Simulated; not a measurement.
We consider chalcopyrite AgInSe2, described by r²SCAN (PAW).

Run with plane-wave cutoff 560 eV, 8×8×8 k mesh, Fermi–Dirac smearing 0.01 eV, no spin polarisation, scalar-relativistic PAW data made under PBE.

Cell (relaxed at this level):

```xyz
8
Lattice="-3.0764 3.0764 5.9328 3.0764 -3.0764 5.9328 3.0764 3.0764 -5.9328" Properties=species:S:1:pos:R:3 pbc="T T T"
Ag     0.0000     0.0000     0.0000
Ag     0.0000     3.0764     2.9664
Se     1.5800     1.5382     1.4832
Se     1.5382     4.5728    -1.4832
Se     1.4964     1.5382     7.4160
Se     1.5382    -1.4964     4.4496
In     0.0000     0.0000     5.9328
In     3.0764     0.0000     2.9664
```

Task: Give the computed band gap.

Result: 
band gap: 0.39 eV

Measured, for comparison: band gap 1.24 eV (temperature not stated, no zero-point or thermal correction, direct or pseudo-direct at Γ; as tabulated in Ghosh et al. (2024), arXiv:2401.16805).

Spin–orbit coupling is not included.

Computed values are for the static lattice.
